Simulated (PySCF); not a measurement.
# MgF2 (SMILES [F][Mg][F]) at 6 levels

Aim: a comparison of 6 runs (B3LYP/STO-3G, PBE/STO-3G, r2SCAN/STO-3G, MP2/STO-3G, UMP2/STO-3G, BCCD(T)/STO-3G) of MgF2. Input form: a Python script.

Program for the calculation: PySCF 2.14.0.

9 further runs of the same task are left out: 2 that didn't finish, 7 set aside as unsound or not needed.

## 1. The system as given

MgF2: 3 atoms, total charge 0, spin state singlet. As SMILES, `[F][Mg][F]`. One bond was lengthened or shortened from a relaxed shape.

Bond lengths: F1–Mg2 1.746 Å, Mg2–F3 2.095 Å. Angles: F1–Mg2–F3 180.0°.

## 2. A single-point energy at B3LYP/STO-3G (run 1)

File input.py:

```python
from pyscf import gto, dft

molecule = gto.M(
    atom='F -1.697033 0.886087 -0.840066; Mg -0.285833 0.129687 -0.143666; F 1.407500 -0.778000 0.691900',
    basis='sto-3g',
    max_memory=1860,
    verbose=3,
    charge=0,
    spin=0,
)

myscf = dft.RKS(molecule, xc='b3lyp')
myscf.conv_tol = 1e-10
myscf.grids.level = 5
myscf.kernel()
if not myscf.converged:
    myscf = myscf.newton().run(myscf.mo_coeff, myscf.mo_occ)

energy = myscf.e_tot
print('E = %.10f Eh' % energy)
```

Started as:

```
$ OMP_NUM_THREADS=1 python input.py
```

The program printed:

```text
converged SCF energy = -394.320739828352
E = -394.3207398284 Eh
```

Wall time 2.5 s (1 thread of Arm Neoverse V2, shared host); peak memory 0.19 GiB.

## 3. A single-point energy at PBE/STO-3G (run 2)

File calc.py:

```python
from pyscf import gto, dft

mol = gto.Mole()
mol.atom = 'F -1.697033 0.886087 -0.840066; Mg -0.285833 0.129687 -0.143666; F 1.407500 -0.778000 0.691900'
mol.basis = 'sto-3g'
mol.verbose = 4
mol.max_memory = 1860
mol.build()

mf = dft.RKS(mol, xc='pbe')
mf.grids.level = 5
mf.conv_tol = 1e-10
mf.kernel()
if not mf.converged:
    mf = mf.newton().run(mf.mo_coeff, mf.mo_occ)

e_final = mf.e_tot
print('Final energy', e_final)
```

Started as:

```
$ OMP_NUM_THREADS=1 python calc.py
```

The program printed:

```text
PySCF version 2.14.0

[INPUT] num. atoms = 3
[INPUT] num. electrons = 30
[INPUT] charge = 0
[INPUT] spin (= nelec alpha-beta = 2S) = 0
[INPUT] symmetry False subgroup None
[INPUT] Mole.unit = angstrom
[INPUT] Symbol           X                Y                Z      unit          X                Y                Z       unit  Magmom
[INPUT]  1 F     -1.697033000000   0.886087000000  -0.840066000000 AA   -3.206927594349   1.674461752537  -1.587494666559 Bohr   0.0
[INPUT]  2 Mg    -0.285833000000   0.129687000000  -0.143666000000 AA   -0.540146087363   0.245072911916  -0.271489393412 Bohr   0.0
[INPUT]  3 F      1.407500000000  -0.778000000000   0.691900000000 AA    2.659789520325  -1.470206924912   1.307501505587 Bohr   0.0

nuclear repulsion = 71.169711352635
number of shells = 11
number of NR pGTOs = 57
number of NR cGTOs = 19
basis = sto-3g
ecp = {}

******** <class 'pyscf.dft.rks.RKS'> ********
method = RKS
initial guess = minao
damping factor = 0
level_shift factor = 0
DIIS = <class 'pyscf.scf.diis.CDIIS'>
diis_start_cycle = 1
diis_space = 8
diis_damp = 0
SCF conv_tol = 1e-10
SCF conv_tol_grad = None
SCF max_cycles = 50
direct_scf = True
direct_scf_tol = 1e-13
XC library pyscf.dft.libxc version 7.0.0
    S. Lehtola, C. Steigemann, M. J.T. Oliveira, and M. A.L. Marques.,  SoftwareX 7, 1–5 (2018)
XC functionals = pbe
    J. P. Perdew, K. Burke, and M. Ernzerhof.,  Phys. Rev. Lett. 77, 3865 (1996)
    J. P. Perdew, K. Burke, and M. Ernzerhof.,  Phys. Rev. Lett. 78, 1396 (1997)
    J. P. Perdew, K. Burke, and M. Ernzerhof.,  Phys. Rev. Lett. 77, 3865 (1996)
    J. P. Perdew, K. Burke, and M. Ernzerhof.,  Phys. Rev. Lett. 78, 1396 (1997)
radial grids:
    Treutler-Ahlrichs [JCP 102, 346 (1995); DOI:10.1063/1.469408] (M4) radial grids

becke partition: Becke, JCP 88, 2547 (1988); DOI:10.1063/1.454033
pruning grids: <function nwchem_prune>
grids dens level: 5
symmetrized grids: False
atomic radii adjust function: <function treutler_atomic_radii_adjust>
small_rho_cutoff = 0
Set gradient conv threshold to 1e-05
Initial guess from minao.
tot grids = 129400
init E= -393.725974939111
  HOMO = -0.424668213943805  LUMO = -0.0597922785239253  gap/eV = 9.92878
cycle= 1 E= -393.715295979101  delta_E= 0.0107  |g|= 0.705  |ddm|= 2.29
  HOMO = 0.24244588826982  LUMO = 0.313346421504311  gap/eV = 1.92930
cycle= 2 E= -384.617987990337  delta_E=  9.1  |g|= 4.52  |ddm|= 5.74
  HOMO = 0.155741788756629  LUMO = 0.202440776517738  gap/eV = 1.27074
cycle= 3 E= -391.526652921249  delta_E= -6.91  |g|= 3.41  |ddm|=  4.7
  HOMO = 0.0747383785117499  LUMO = 0.177595797598203  gap/eV = 2.79889
cycle= 4 E= -393.946622580406  delta_E= -2.42  |g|= 0.411  |ddm|= 2.58
  HOMO = 0.0620017322311421  LUMO = 0.160274811247524  gap/eV = 2.67415
cycle= 5 E= -393.995465164518  delta_E= -0.0488  |g|= 0.173  |ddm|= 0.334
  HOMO = 0.033463345116126  LUMO = 0.153138337943919  gap/eV = 3.25652
cycle= 6 E= -394.007607985184  delta_E= -0.0121  |g|= 0.016  |ddm|= 0.292
  HOMO = 0.038593996738619  LUMO = 0.155701280508865  gap/eV = 3.18665
cycle= 7 E= -394.007664049178  delta_E= -5.61e-05  |g|= 0.01  |ddm|= 0.0417
  HOMO = 0.0366178630844247  LUMO = 0.155524205931022  gap/eV = 3.23561
cycle= 8 E= -394.007711385485  delta_E= -4.73e-05  |g|= 0.00166  |ddm|= 0.0205
  HOMO = 0.0368967514844456  LUMO = 0.155546827321296  gap/eV = 3.22863
cycle= 9 E= -394.007712752735  delta_E= -1.37e-06  |g|= 3.7e-05  |ddm|= 0.00298
  HOMO = 0.036899532593216  LUMO = 0.155548332572153  gap/eV = 3.22860
cycle= 10 E= -394.007712753293  delta_E= -5.58e-10  |g|= 8.71e-06  |ddm|= 5.06e-05
  HOMO = 0.0369008751037869  LUMO = 0.155548494271185  gap/eV = 3.22857
cycle= 11 E= -394.007712753324  delta_E= -3.07e-11  |g|= 2.7e-07  |ddm|= 1.44e-05
  HOMO = 0.0369006905459309  LUMO = 0.155548471879697  gap/eV = 3.22857
Extra cycle  E= -394.007712753324  delta_E= -7.96e-13  |g|= 7.74e-07  |ddm|= 1.9e-06
converged SCF energy = -394.007712753324
Final energy -394.0077127533244
```

Run time: 2.3 s. Hardware: 1 thread of Arm Neoverse V2, shared host; peak memory 0.19 GiB.

Run 3 isn't shown in full; the table further down has it.

## 4. A single-point energy at MP2/STO-3G (run 4)

File calc.py:

```python
from pyscf import gto, scf, mp

mol = gto.Mole()
mol.atom = '''
F   -1.697033   0.886087  -0.840066
Mg  -0.285833   0.129687  -0.143666
F    1.407500  -0.778000   0.691900
'''
mol.max_memory = 1860
mol.basis = 'sto-3g'
mol.spin = 0
mol.verbose = 3
mol.build()

mf = scf.RHF(mol)
mf.conv_tol = 1e-10
mf.kernel()
if not mf.converged:
    mf = mf.newton().run(mf.mo_coeff, mf.mo_occ)

pt = mp.MP2(mf, frozen=3).run()
e_final = pt.e_tot
print('Final energy', e_final)
```

Started as:

```
$ OMP_NUM_THREADS=1 python calc.py
```

The program printed:

```text
converged SCF energy = -393.163062493599
E(RMP2) = -393.231151815557  E_corr = -0.0680893219582984
E(SCS-RMP2) = -393.234510874473  E_corr = -0.0714483808738467
Final energy -393.2311518155572
```

Wall time 0.6 s (1 thread of Arm Neoverse V2, shared host); peak memory 0.12 GiB.

Run 5 isn't shown in full; the table further down has it.

## 5. A single-point energy at BCCD(T)/STO-3G (run 6)

File start.xyz:

```xyz
3

F     -1.697033     0.886087    -0.840066
Mg    -0.285833     0.129687    -0.143666
F      1.407500    -0.778000     0.691900
```

File run.py:

```python
from pyscf import gto, scf, cc
from pyscf.cc.bccd import bccd_kernel_

mol = gto.M(
    atom='start.xyz',
    max_memory=1860,
    verbose=3,
    spin=0,
    basis='sto-3g',
)

mf = scf.RHF(mol)
mf.conv_tol = 1e-10
mf.kernel()
if not mf.converged:
    mf = mf.newton().run(mf.mo_coeff, mf.mo_occ)

mycc = cc.CCSD(mf, frozen=3).run()
mycc = bccd_kernel_(mycc, diis=True)
e_t = mycc.ccsd_t()
etot = mycc.e_tot + e_t
print('Final energy', etot)
```

Started as:

```
$ OMP_NUM_THREADS=1 python run.py
```

The program printed:

```text
converged SCF energy = -393.163062493599
E(CCSD) = -393.2468850542344  E_corr = -0.08382256063550733
BCCD loop starts.

[... 25 lines left out ...]
CCSD converged
[... 26 lines left out ...]
CCSD converged
[... 23 lines left out ...]
CCSD converged
[... 3 lines left out ...]
******** <class 'pyscf.cc.ccsd.CCSD'> ********
CC2 = 0
CCSD nocc = 12, nmo = 16
frozen orbitals 3
max_cycle = 50
direct = 0
conv_tol = 1e-07
conv_tol_normt = 1e-05
diis_space = 6
diis_start_cycle = 0
diis_start_energy_diff = 1e+09
Init E_corr(CCSD) = -0.0918441123791847
cycle = 1  E_corr(CCSD) = -0.0918459403395941  dE = -1.82796041e-06  norm(t1,t2) = 4.94051e-05
cycle = 2  E_corr(CCSD) = -0.0918447328674127  dE = 1.20747218e-06  norm(t1,t2) = 1.40109e-05
cycle = 3  E_corr(CCSD) = -0.0918449676291568  dE = -2.34761744e-07  norm(t1,t2) = 9.4308e-06
cycle = 4  E_corr(CCSD) = -0.0918449623095332  dE = 5.31962363e-09  norm(t1,t2) = 2.82709e-06
CCSD converged
E(CCSD) = -393.2456765683288  E_corr = -0.09184496230953321
BCC iter:    3  E:    -393.245676568329  dE:    4.499e-07  |t1|:    4.070e-06
CCSD(T) correction = -0.00688615172954827
Final energy -393.25256272005834
```

Wall time 0.94 s (1 thread of Arm Neoverse V2, shared host); peak memory 0.1 GiB.

## 6. Overview of the runs

| run | level | integration grid | frozen core orbitals | energy (Eh) | dipole moment (D) of the reference | HOMO energy (eV) | LUMO energy (eV) | wall time |
| --- | --- | --- | --- | --- | --- | --- | --- | --- |
| 1 | B3LYP/STO-3G | 5 | – | -394.320740 | 0.76 | -0.98 | 4.87 | 2.5 s |
| 2 | PBE/STO-3G | 5 | – | -394.007713 | 0.76 | – | – | 2.3 s |
| 3 | r2SCAN/STO-3G | 5 | – | -394.253077 | 0.79 | 0.51 | 4.43 | 3.6 s |
| 4 | MP2/STO-3G | – | 3 | -393.231152 | 0.87 | -6.42 | 9.26 | 0.6 s |
| 5 | UMP2/STO-3G | – | 3 | -393.231152 | 0.87 | -6.42 | 9.26 | 0.66 s |
| 6 | BCCD(T)/STO-3G | – | 3 | -393.252563 | – | – | – | 0.94 s |

## 7. Outcome

| quantity | value |
| --- | --- |
| run 6: total energy | -393.25256 Eh |
| run 6: correlation energy (3 core orbitals frozen) | -89.5 mEh |
| run 6: (T) correction | -6.89 mEh |

Over runs 1, 2, 3 the dipole moment (its size) runs from 0.76 D (B3LYP/STO-3G) to 0.79 D (r2SCAN/STO-3G). Totals of different functionals can't be ranked against each other. In runs 1, 2, 3, 4, 5, 6 the basis is minimal, so the values are rough. All runs together took 11 s, the longest 3.6 s.
